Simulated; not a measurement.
According to r²SCAN+D4 (plane waves, PAW), Bi2Se3 in the trigonal phase (R-3m; Bi on 6c, Se on 3a, Se on 6c) relaxes to a = 4.149 Å, c = 29.479 Å. Bi has 6 nearest neighbours from 2.85 Å (octahedral); Se on 3a has 6 nearest neighbours from 3.08 Å (octahedral); Se on 6c has 3 nearest neighbours from 2.85 Å (trigonal pyramidal). Against the elements it lies at -0.44 eV/atom, with no fitted shifts.

It is gapped at this level: 0.68 eV (direct). The valence maximum lies at Γ and the conduction minimum at Γ. The electron mass is 0.11, 0.11, 0.56 mₑ (principal values). The hole mass is 0.30, 0.30, 0.44 mₑ (principal values).

The bulk modulus is 25.7 GPa. Bader charges are Bi +1.11, Se -0.90 to -0.66 e.

Measured, for comparison: gap (eV) 0.30 [temperature not stated; as given in Sudong Park, Byungki Ryu, Journal of the Korean Physical Society (2016), arXiv:1610.06451] against 0.68 (no spin–orbit coupling); a (Å) 4.143 [temperature not stated; as given in Xin Luo, Michael B. Sullivan, Su Ying Quek, Physical Review B (2012), arXiv:1308.1523] against 4.149; c (Å) 28.636 [temperature not stated; as given in Xin Luo, Michael B. Sullivan, Su Ying Quek, Physical Review B (2012), arXiv:1308.1523] against 29.479. The calculation is for a static lattice.

The r²SCAN+D4 relaxation kept the symmetry of its start. The references are the lowest solids computed at this level, not always the standard phases. Spin–orbit coupling is left out wherever it is not named.

Potentials: the later of the program's two PAW sets.
